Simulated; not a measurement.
InAgSe2:
```xyz
8
Lattice="-3.0313 3.0313 5.9385 3.0313 -3.0313 5.9385 3.0313 3.0313 -5.9385" Properties=species:S:1:pos:R:3 pbc="T T T"
Ag     0.0000     0.0000     0.0000
Ag     0.0000     3.0313     2.9692
Se     1.5140     1.5157     1.4846
Se    -1.5157     1.5174     4.4539
Se     1.5174     1.5157     7.4231
Se     4.5470     1.5140    -1.4846
In     0.0000     0.0000     5.9385
In     3.0313     0.0000     2.9692
```

Relaxed with PBEsol. Special points in fractions of this cell's reciprocal vectors: Γ (0.000, 0.000, 0.000); X (0.000, 0.000, 0.500); P (0.250, 0.250, 0.250); N (0.000, 0.500, 0.000); M (0.500, 0.500, -0.500); S (0.315, 0.685, -0.315); S0 (-0.315, 0.315, 0.315); R (-0.130, 0.130, 0.500); G (0.500, 0.500, -0.130).

List the band energies nearest the Fermi level at these points for PBEsol with spin–orbit coupling (plane waves, PAW).

In eV from the Fermi level; about four levels below and three above (degenerate sets whole), none deeper than 8.9 eV; points with the same levels are listed once.

| k | below | above |
|---|---|---|
| Γ | -0.18 -0.18 -0.07 -0.07 | 0.03 0.03 2.29 2.29 |
| X | -0.53 -0.53 -0.53 -0.53 | 1.24 1.24 1.29 1.29 |
| P | -0.76 -0.76 -0.74 -0.70 | 1.55 1.60 1.60 |
| N | -1.20 -1.20 -0.55 -0.55 | 2.00 2.00 2.55 2.55 |
| M | -0.96 -0.96 -0.96 -0.96 | 2.16 2.16 2.16 2.16 |
| S | -0.82 -0.78 -0.58 -0.57 | 2.07 2.13 2.30 2.30 |
| R | -0.73 -0.73 -0.71 -0.71 | 1.47 1.47 1.51 1.51 |

Space group I-42d (chalcopyrite). Symmetry was held in the PBEsol relaxation. The run is not spin-polarised. The measured gap is 1.24 eV (direct or pseudo-direct at Γ; temperature not stated; as given in Arghya Ghosh, Subrata Jana, Dimple Rani et al., Physical review. B. (2024), arXiv:2401.16805), which this level misses. The Fermi level of a semimetal is unsure by some 0.05 eV on such meshes.

Potentials: the later of the program's two PAW sets.
